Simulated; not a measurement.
Ti2Ga in space group P6_3/mmc (No. 194; Ti on 2d, Ti on 2a, Ga on 2c), DFT-PBE with PAW potentials, all energies at zero smearing, with the estimated change up to a 700 eV cutoff added, with one set of potentials and settings (totals compare only within such a set). Cell of 6 atoms (4 Ti, 2 Ga): -17567.156 eV.

```json
[
 {"element": "Ti", "reference phase": "P6/mmm, 3 atoms in the cell", "E (eV/atom)": "-2499.6763"},
 {"element": "Ga", "reference phase": "Cmce, 4 atoms in the cell", "E (eV/atom)": "-3783.0259"}
]
```

Formation energy per atom, worked out: (-17567.156 − 4×(-2499.6763) − 2×(-3783.0259))/6 = -0.400 eV/atom (-39 kJ per mol of atoms), at 0 K, without zero-point energy or fitted corrections.

Measured, for comparison: ΔH_f (eV/atom) -0.40 [room temperature; 298 K; as given in Amanda Wang, Ryan Kingsbury, Matthew McDermott et al., Scientific Reports (2021), doi:10.1038/s41598-021-94550-5] against -0.40. The calculation is for a static lattice.

The first step of the workflow began from a Materials Project structure, measured or hypothetical; the Crystallography Open Database files this formula in space group No. 194, but the cells were not matched. Whether it is the stable phase at ambient conditions was not checked. The PBE relaxation kept the symmetry of its start; whether a distortion lowers the energy is not shown. The run is not spin-polarised. The references are the lowest solids computed at this level, not always the standard phases.

Potentials: the earlier of the program's two PAW sets.
